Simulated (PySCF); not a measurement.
# CH5N (SMILES CN) at B2PLYP/aug-cc-pVDZ

Aim: the vertical electron affinity of CH5N at B2PLYP/aug-cc-pVDZ, from 2 runs. Input form: a Python script.

Program for the calculation: PySCF 2.14.0.

2 further runs of the same task are left out: 2 set aside as unsound or not needed. Runs told in other sessions of the task aren't counted.

**1. The system as given**

CH5N has 7 atoms, charge 0, and is taken as a singlet. SMILES: `CN`. The shape is that of a PBE0-D4/def2-TZVP optimisation.

Bond lengths: C1–N2 1.453 Å, C1–H3 1.100 Å, C1–H4 1.092 Å, C1–H5 1.092 Å, N2–H6 1.012 Å, N2–H7 1.012 Å. Angles: C1–N2–H6 110.6°, C1–N2–H7 110.6°, N2–C1–H3 115.4°, N2–C1–H4 109.4°, N2–C1–H5 109.4°, H6–N2–H7 106.7°, H3–C1–H4 107.7°, H3–C1–H5 107.7°, H4–C1–H5 106.9°.

**2. A single-point energy at B2PLYP/aug-cc-pVDZ**

Contents of job.py:

```python
from pyscf import gto, dft, mp

system = gto.M(
    atom='''
C       -0.473800      -0.138400      -0.281500
N        0.801600       0.390900       0.170500
H       -0.984400      -0.806400       0.427500
H       -0.327200      -0.690700      -1.212500
H       -1.150500       0.689300      -0.505500
H        1.448000      -0.360600       0.373500
H        0.686300       0.915800       1.027900
''',
    max_memory=1860,
    verbose=4,
    basis='aug-cc-pvdz',
)

ks = dft.RKS(system, xc='0.53*HF + 0.47*B88, 0.73*LYP')
ks.conv_tol = 1e-10
ks.grids.level = 5
ks.kernel()
if not ks.converged:
    ks = ks.newton().run(ks.mo_coeff, ks.mo_occ)

pt = mp.MP2(ks, frozen=2).run()
energy = ks.e_tot + 0.27 * pt.e_corr
print('PT2 part  %.8f' % (0.27 * pt.e_corr))
print('E(%s) = %.9f' % ('B2PLYP', energy))
```

The run is started by

```bash
OMP_NUM_THREADS=1 python job.py
```

What it wrote:

```text
PySCF version 2.14.0

[INPUT] num. atoms = 7
[INPUT] num. electrons = 18
[INPUT] charge = 0
[INPUT] spin (= nelec alpha-beta = 2S) = 0
[INPUT] symmetry False subgroup None
[INPUT] Mole.unit = angstrom
[INPUT] Symbol           X                Y                Z      unit          X                Y                Z       unit  Magmom
[INPUT]  1 C     -0.473800000000  -0.138400000000  -0.281500000000 AA   -0.895352237819  -0.261538095640  -0.531957904065 Bohr   0.0
[INPUT]  2 N      0.801600000000   0.390900000000   0.170500000000 AA    1.514804461451   0.738693942092   0.322198304238 Bohr   0.0
[INPUT]  3 H     -0.984400000000  -0.806400000000   0.427500000000 AA   -1.860246397022  -1.523875146849   0.807857918252 Bohr   0.0
[INPUT]  4 H     -0.327200000000  -0.690700000000  -1.212500000000 AA   -0.618318387958  -1.305233834237  -2.291292926035 Bohr   0.0
[INPUT]  5 H     -1.150500000000   0.689300000000  -0.505500000000 AA   -2.174129906312   1.302588217663  -0.955256555968 Bohr   0.0
[INPUT]  6 H      1.448000000000  -0.360600000000   0.373500000000 AA    2.736323428370  -0.681435240518   0.705812707525 Bohr   0.0
[INPUT]  7 H      0.686300000000   0.915800000000   1.027900000000 AA    1.296919039289   1.730611184877   1.942449483440 Bohr   0.0

nuclear repulsion = 42.140878618108
number of shells = 41
number of NR pGTOs = 125
number of NR cGTOs = 91
basis = aug-cc-pvdz
ecp = {}

******** <class 'pyscf.dft.rks.RKS'> ********
method = RKS
initial guess = minao
damping factor = 0
level_shift factor = 0
DIIS = <class 'pyscf.scf.diis.CDIIS'>
diis_start_cycle = 1
diis_space = 8
diis_damp = 0
SCF conv_tol = 1e-10
SCF conv_tol_grad = None
SCF max_cycles = 50
direct_scf = True
direct_scf_tol = 1e-13
XC library pyscf.dft.libxc version 7.0.0
    S. Lehtola, C. Steigemann, M. J.T. Oliveira, and M. A.L. Marques.,  SoftwareX 7, 1–5 (2018)
XC functionals = 0.53*HF + 0.47*B88, 0.73*LYP
    A. D. Becke.,  Phys. Rev. A 38, 3098 (1988)
    C. Lee, W. Yang, and R. G. Parr.,  Phys. Rev. B 37, 785 (1988)
    B. Miehlich, A. Savin, H. Stoll, and H. Preuss.,  Chem. Phys. Lett. 157, 200 (1989)
radial grids:
    Treutler-Ahlrichs [JCP 102, 346 (1995); DOI:10.1063/1.469408] (M4) radial grids

becke partition: Becke, JCP 88, 2547 (1988); DOI:10.1063/1.454033
pruning grids: <function nwchem_prune>
grids dens level: 5
symmetrized grids: False
atomic radii adjust function: <function treutler_atomic_radii_adjust>
small_rho_cutoff = 0
Set gradient conv threshold to 1e-05
Initial guess from minao.
tot grids = 202792
init E= -95.6590279045459
  HOMO = -0.286516622133667  LUMO = -0.00386213986221451  gap/eV = 7.69142
cycle= 1 E= -95.6350280927548  delta_E= 0.024  |g|= 0.254  |ddm|=    3
  HOMO = -0.257393422244132  LUMO = 0.0113843920529892  gap/eV = 7.31382
cycle= 2 E= -95.641770122096  delta_E= -0.00674  |g|= 0.21  |ddm|= 0.398
  HOMO = -0.30824656438176  LUMO = 0.010344171592596  gap/eV = 8.66930
cycle= 3 E= -95.6512253416021  delta_E= -0.00946  |g|= 0.0303  |ddm|= 0.153
  HOMO = -0.303224128799808  LUMO = 0.0111776775453123  gap/eV = 8.55531
cycle= 4 E= -95.6514323767319  delta_E= -0.000207  |g|= 0.00544  |ddm|= 0.0285
  HOMO = -0.303438689813717  LUMO = 0.0110985024012051  gap/eV = 8.55899
cycle= 5 E= -95.6514403191383  delta_E= -7.94e-06  |g|= 0.00156  |ddm|= 0.00658
  HOMO = -0.303518382649102  LUMO = 0.0110821068505746  gap/eV = 8.56072
cycle= 6 E= -95.6514409895996  delta_E= -6.7e-07  |g|= 0.000385  |ddm|= 0.00158
  HOMO = -0.303501327435536  LUMO = 0.0110903810012695  gap/eV = 8.56048
cycle= 7 E= -95.6514410449179  delta_E= -5.53e-08  |g|= 6.28e-05  |ddm|= 0.000513
  HOMO = -0.303509751020912  LUMO = 0.0110888656048553  gap/eV = 8.56066
cycle= 8 E= -95.6514410486463  delta_E= -3.73e-09  |g|= 1.4e-05  |ddm|= 0.000166
  HOMO = -0.303509770331004  LUMO = 0.0110892283620618  gap/eV = 8.56067
cycle= 9 E= -95.6514410488397  delta_E= -1.93e-10  |g|= 2.12e-06  |ddm|= 4.38e-05
  HOMO = -0.303509752969815  LUMO = 0.0110892176760227  gap/eV = 8.56067
cycle= 10 E= -95.651441048843  delta_E= -3.3e-12  |g|= 4.66e-07  |ddm|= 5.79e-06
  HOMO = -0.303509684160564  LUMO = 0.0110892294508655  gap/eV = 8.56067
Extra cycle  E= -95.6514410488433  delta_E= -3.41e-13  |g|= 1.99e-07  |ddm|= 9.06e-07
converged SCF energy = -95.6514410488433

******** <class 'pyscf.mp.mp2.RMP2'> ********
nocc = 7, nmo = 89
frozen orbitals 2
E(RMP2) = -96.0671911161668  E_corr = -0.415750067323503
E(SCS-RMP2) = -96.0674229248517  E_corr = -0.415981876008446
E_corr(same-spin) = -0.0956748516689513
E_corr(oppo-spin) = -0.320075215654552
PT2 part  -0.11225252
E(B2PLYP) = -95.763693567
```

It took 13 s on 1 thread of Arm Neoverse V1, shared host; peak memory 0.43 GiB.

**3. The doublet anion, same level**

Contents of run.py:

```python
from pyscf import gto, dft, mp

mol = gto.M(
    atom='''
C       -0.473800      -0.138400      -0.281500
N        0.801600       0.390900       0.170500
H       -0.984400      -0.806400       0.427500
H       -0.327200      -0.690700      -1.212500
H       -1.150500       0.689300      -0.505500
H        1.448000      -0.360600       0.373500
H        0.686300       0.915800       1.027900
''',
    charge=-1,
    verbose=3,
    basis='aug-cc-pvdz',
    spin=1,
    max_memory=1860,
)

myscf = dft.UKS(mol, xc='0.53*HF + 0.47*B88, 0.73*LYP')
myscf.grids.level = 5
myscf.conv_tol = 1e-10
myscf.kernel()
if not myscf.converged:
    myscf = myscf.newton().run(myscf.mo_coeff, myscf.mo_occ)

pt = mp.MP2(myscf, frozen=2).run()
etot = myscf.e_tot + 0.27 * pt.e_corr
print('PT2 part  %.8f' % (0.27 * pt.e_corr))
print('E(%s) = %.9f' % ('B2PLYP', etot))
```

The run is started by

```bash
OMP_NUM_THREADS=1 python run.py
```

What it wrote:

```text
WARN: HOMO -0.00386213986221318 >= LUMO -0.00386213986221406

converged SCF energy = -95.622386907798  <S^2> = 0.75008926  2S+1 = 2.0000893
E(UMP2) = -96.0482258215593  E_corr = -0.425838913761335
E(SCS-UMP2) = -96.0462637514023  E_corr = -0.423876843604255
PT2 part  -0.11497651
E(B2PLYP) = -95.737363415
```

Wall time 36 s (1 thread of Arm Neoverse V1, shared host); peak memory 0.45 GiB.

**4. Summary of results**

At B2PLYP/aug-cc-pVDZ, 2 core orbitals frozen:

| quantity | value |
| --- | --- |
| singlet CH5N: total energy | -95.76369 Eh |
| singlet CH5N: dipole moment (SCF part) | 1.34 D |
| singlet CH5N: HOMO energy (SCF part's orbitals) | -8.26 eV |
| singlet CH5N: LUMO energy (SCF part's orbitals) | 0.30 eV |
| singlet CH5N: HOMO–LUMO gap (SCF part's orbitals) | 8.56 eV |
| doublet anion: total energy | -95.73736 Eh |
| doublet anion: HOMO energy (SCF part's orbitals) (highest over α and β) | 1.39 eV |
| doublet anion: LUMO energy (SCF part's orbitals) (lowest over α and β) | 3.08 eV |
| doublet anion: ⟨S²⟩ | 0.750 |
| vertical electron affinity (to the doublet anion) | -0.716 eV |

The anion lies 0.72 eV (16.5 kcal/mol) above the neutral: the electron isn't bound at this level, and such a value depends on the basis. Mulliken charges (doublet anion) run from -1.04 on H3 to +3.08 on C1; in a basis this large or diffuse they mean little. The HOMO (doublet anion) lies at positive energy, 1.39 eV, from the functional's self-interaction, a short basis or an electron that isn't bound; only total energies against the neutral tell.
